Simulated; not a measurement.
**SiH₅ (doublet): correlated methods under varied settings at distance H1–H2 along a hydrogen transfer = 1.030 Å**

Aim: run SiH₅ (doublet) at one geometry under a spread of methods and options, and see what each costs and gives.

Program: an electronic-structure code, Gaussian basis. Level of theory: the settings change from run to run. These are calculated values, not measurements.

9 further runs of the same task are left out: 2 for a mislabelled method, 6 that didn't finish, 1 set aside as unsound or not needed.

## 1. The geometry

The geometry derives from fragments relaxed apart (PBE0/def2-TZVP) and kept rigid, so it is no stationary point. A hydrogen atom is moved between rigid fragments.

6 atoms, charge 0, spin multiplicity 2.

Atoms are counted from 1 here; the program's logs count them from 0.

Bond lengths: H2–Si3 1.488 Å, Si3–H4 1.486 Å, Si3–H5 1.486 Å, Si3–H6 1.486 Å. Angles: H2–Si3–H4 107.6°, H2–Si3–H5 107.6°, H2–Si3–H6 107.6°, H4–Si3–H5 111.3°, H4–Si3–H6 111.3°, H5–Si3–H6 111.3°.

## 2. HF/STO-3G

in.yaml

```yaml
crystal:
  periodic: [false, false, false]
  atoms:
    - {symbol: H, position_ang: [-2.437180, 0.000000, -0.000002]}
    - {symbol: H, position_ang: [-1.407180, 0.000000, -0.000001]}
    - {symbol: Si, position_ang: [0.080820, 0.000000, 0.000000]}
    - {symbol: H, position_ang: [0.530794, -1.416253, 0.000001]}
    - {symbol: H, position_ang: [0.530794, 0.708126, -1.226511]}
    - {symbol: H, position_ang: [0.530793, 0.708127, 1.226511]}
basis:
  gaussian: {orbitals: STO-3G}
magnetization: {spin_polarized: false, initial_magnetization: 1}
hamiltonian: {xc: hf}
output: {orbitals: {seedname: orbitals}}
```

The run is started by

```console
$ dft run in.yaml --threads 1 --pin off --events-out ev --progress --plain --max-ram 2393MiB
```

Standard output:

```text
Functional definition: HF
  name "HF"
  cite "Fock, Z. Phys. 61, 126 (1930) doi:10.1007/BF01340294"
  parent pbe
  exchange = exact_x
  correlation = 0
154 factors; integrals over basis functions are off by at most 3.1e-5 eV
mean field evaluation 1: about -7845.5012 eV, gradient 7.6e0 eV
mean field evaluation 2: about -7845.5260 eV, gradient 7.5e0 eV
mean field evaluation 4: about -7846.1302 eV, gradient 1.1e0 eV
mean field evaluation 8: about -7846.1663 eV, gradient 1.7e-5 eV
mean field -7846.16634290 eV, -288.3412947792 hartree, gradient 8.9e-5 eV, S^2 0.750000; 0 other end points of the search recorded, 0 dependent functions left out
reference -7846.16634290 eV, -288.3412947792 hartree; 10, 9 occupied and 4, 5 virtual orbitals, 154 factors
Total energy: -7846.16634290 eV, -288.3412947792 hartree
```

Run time: 0.06 s. Hardware: 1 thread of Intel Xeon Platinum 8488C, shared host.

## 3. NEVPT2(1,10)/6-31G

in.yaml, as its differences from that of step 2:

```diff
@@ -10,5 +10,5 @@
 basis:
-  gaussian: {orbitals: STO-3G}
+  gaussian: {orbitals: 6-31G}
 magnetization: {spin_polarized: false, initial_magnetization: 1}
-hamiltonian: {xc: hf}
-output: {orbitals: {seedname: orbitals}}
+correlation: {method: sc_nevpt2, electrons: outside_noble_gas, active_space: {window: {electrons: 1, orbitals: 10}, states: [{multiplicity: 2, weights: [1, 0.5]}], root: 0}}
+scf: {lower_state_search: full}
```

The command is unchanged.

Standard output, cut to the lines that bear on the results:

```text
Functional definition: HF
  name "HF"
  cite "Fock, Z. Phys. 61, 126 (1930) doi:10.1007/BF01340294"
  parent pbe
[...]
506 factors; integrals over basis functions are off by at most 8.1e-8 eV
[...]
mean field -7935.93386576 eV, -291.6401903974 hartree, gradient 1.1e-6 eV, S^2 0.750000; 3 other end points of the search recorded, 0 dependent functions left out
reference -7935.93386576 eV, -291.6401903974 hartree; 10, 9 occupied and 13, 14 virtual orbitals, 506 factors
state -7935.75934658 eV, -291.6337769360 hartree
state -7929.12293167 eV, -291.3898931864 hartree
state -7935.75934658 eV, -291.6337769360 hartree; corrected -7937.55712766 eV, -291.6998441720 hartree
state -7929.12293167 eV, -291.3898931864 hartree; corrected -7931.14820329 eV, -291.4643205454 hartree
WARN: 8 active orbitals are nearly empty or full. The corrections depend on them more than the energy does, and are more stable in an active space without them
Total energy: -7937.55712766 eV, -291.6998441720 hartree
```

Wall time 0.51 s (1 thread of Intel Xeon Platinum 8488C, shared host).

From the report: 8 determinants; active occupations (of the averaged states) 0.67, 0.33, 0.00, 0.00, 0.00, 0.00, 0.00, 0.00, 0.00, 0.00. The report marks this result as in doubt.

## 4. CCSD on UHF/6-31G

in.yaml

```yaml
crystal:
  periodic: [false, false, false]
  atoms:
    - {symbol: H, position_ang: [-2.437180, 0.000000, -0.000002]}
    - {symbol: H, position_ang: [-1.407180, 0.000000, -0.000001]}
    - {symbol: Si, position_ang: [0.080820, 0.000000, 0.000000]}
    - {symbol: H, position_ang: [0.530794, -1.416253, 0.000001]}
    - {symbol: H, position_ang: [0.530794, 0.708126, -1.226511]}
    - {symbol: H, position_ang: [0.530793, 0.708127, 1.226511]}
basis:
  gaussian: {orbitals: 6-31G, point_charges: [{charge: 1.00, position_ang: [3.192, -0.829, 0.253]}]}
magnetization: {spin_polarized: true, initial_magnetization: 1}
correlation: {method: ccsd, electrons: all, diis_vectors: 1}
accuracy: high
output: {forces: true}
```

The command is unchanged.

Standard output, cut to the lines that bear on the results:

```text
Functional definition: HF
  name "HF"
  cite "Fock, Z. Phys. 61, 126 (1930) doi:10.1007/BF01340294"
  parent pbe
[...]
542 factors; integrals over basis functions are off by at most 4.7e-9 eV
[...]
mean field -7936.18908374 eV, -291.6495694853 hartree, gradient 4.9e-8 eV, S^2 0.777035; 0 other end points of the search recorded, 0 dependent functions left out
reference -7936.18908374 eV, -291.6495694853 hartree; 10, 9 occupied and 13, 14 virtual orbitals, 542 factors
second order -1.88259427 eV of doubles, -0.00000000 eV of singles
cycle   1  -2.33312195 eV  change   -4.5e-1 eV  update   5.7e-2
[...]
cycle  31  -2.59955882 eV  change   1.2e-10 eV  update   1.6e-9
[...]
Total energy: -7938.78864256 eV, -291.7451015099 hartree
Atom 0 at    -2.437180     0.000000    -0.000002 Å, force    -0.368490     0.013672    -0.003308 eV/Å
Atom 1 at    -1.407180     0.000000    -0.000001 Å, force    -2.437458    -0.075378     0.018022 eV/Å
Atom 2 at     0.080820     0.000000     0.000000 Å, force     1.807716     0.330071    -0.076339 eV/Å
Atom 3 at     0.530794    -1.416253     0.000001 Å, force     0.496859    -0.618072     0.027944 eV/Å
Atom 4 at     0.530794     0.708126    -1.226511 Å, force     0.387329     0.145740    -0.347377 eV/Å
Atom 5 at     0.530793     0.708127     1.226511 Å, force     0.393427     0.157437     0.408279 eV/Å
Dipole moment:    -0.382709     0.078811    -0.019123 e Å
```

Wall time 1.5 s (1 thread of Intel Xeon Platinum 8488C, shared host).

From the report: ⟨S²⟩ of the determinant 0.777 (pure doublet: 0.75); correlation -2.5996 eV; T1 0.011; largest double amplitude 0.06.

## 5. CCSDT on ROHF/cc-pVDZ

in.yaml, as its differences from that of step 4:

```diff
@@ -10,6 +10,5 @@
 basis:
-  gaussian: {orbitals: 6-31G, point_charges: [{charge: 1.00, position_ang: [3.192, -0.829, 0.253]}]}
-magnetization: {spin_polarized: true, initial_magnetization: 1}
-correlation: {method: ccsd, electrons: all, diis_vectors: 1}
-accuracy: high
-output: {forces: true}
+  gaussian: {orbitals: cc-pVDZ, fitting: {mean_field: def2-universal-jkfit}}
+magnetization: {spin_polarized: false, initial_magnetization: 1}
+correlation: {method: ccsdt, electrons: valence}
+scf: {lower_state_search: full}
```

Same command.

Standard output, cut to the lines that bear on the results:

```text
Functional definition: HF
  name "HF"
  cite "Fock, Z. Phys. 61, 126 (1930) doi:10.1007/BF01340294"
  parent pbe
[...]
218 factors; integrals over basis functions are off by at most 3.5e-1 eV
[...]
mean field -7937.75013391 eV, -291.7069370209 hartree, gradient 2.8e-6 eV, S^2 0.750000; 3 other end points of the search recorded, 0 dependent functions left out
5 core orbitals not correlated: weight in the atoms' cores, before any rotation towards them, 1.000 or more for the frozen orbitals, at most 0.000 for the correlated occupied ones
reference -7937.75013391 eV, -291.7069370209 hartree; 5, 4 occupied and 33, 34 virtual orbitals, 218 factors
second order -3.46379807 eV of doubles, -0.07265464 eV of singles
cycle   1  -4.21405793 eV  change   -6.8e-1 eV  update   6.5e-2
[...]
cycle  15  -4.57830734 eV  change    3.8e-7 eV  update   2.0e-7
Total energy: -7942.32844125 eV, -291.8751867125 hartree
```

Run time: 3.4 s. Hardware: 1 thread of Intel Xeon Platinum 8488C, shared host.

From the report: correlation -4.5783 eV; T1 0.024; largest double amplitude 0.03.

## 6. The runs in one table

 † marks a result that the program doubts.

```tsv
level	correlated	functions	energy (eV)	time
HF/STO-3G		14	-7846.1663	0.06 s
NEVPT2(1,10)/6-31G (lowest root of an average) †	outside noble gas	23	-7937.5571	0.51 s
CCSD on UHF/6-31G (beside a point charge)	all	23	-7938.7886	1.5 s
CCSDT on ROHF/cc-pVDZ	valence	43	-7942.3284	3.4 s
```

## 7. Results

| quantity | value |
| --- | --- |
| runs | 4 |
| quickest | HF/STO-3G, 0.06 s |
| slowest | CCSDT on ROHF/cc-pVDZ, 3.4 s |

What this shows: Total energies in different bases, with other cores or another treatment of relativity can't be set against each other. CCSDT on ROHF/cc-pVDZ took 56 times as long as HF/STO-3G; the jobs differ in more than the method.
